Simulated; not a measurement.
SnS2 (CdI2 type, P-3m1), r²SCAN (plane waves, PAW), all energies at zero smearing, with the estimated change up to a 700 eV cutoff added, with one set of potentials and settings (totals compare only within such a set). Cell of 3 atoms (1 Sn, 2 S): -7851.808 eV.

| element | reference phase | E (eV/atom) |
|---|---|---|
| Sn | Fd-3m, 2 atoms in the cell | -6038.7047 |
| S | P2/c, 32 atoms in the cell | -905.8150 |

Formation energy per atom, worked out: (-7851.808 − 1×(-6038.7047) − 2×(-905.8150))/3 = -0.491 eV/atom (-47 kJ per mol of atoms), at 0 K, without zero-point energy or fitted corrections.

Measured, for comparison: ΔH_f (eV/atom) -0.53 [room temperature; 298 K; as given in Yubo Zhang, Daniil A. Kitchaev, Julia Yang et al., npj Computational Materials (2018), doi:10.1038/s41524-018-0065-z] against -0.49. The calculation is for a static lattice.

Symmetry was held in the r²SCAN relaxation. A crystal of weakly bound layers computed without a dispersion correction: the cell and the soft elastic constants depend strongly on that. The references are the lowest solids computed at this level, not always the standard phases. Scalar-relativistic: spin–orbit coupling is off unless named, which matters more the heavier the elements.

Potentials: the earlier of the program's two PAW sets. The files were generated under PBE; for other functionals the program regenerates the frozen cores, and for LDA and PBEsol the local potential too.
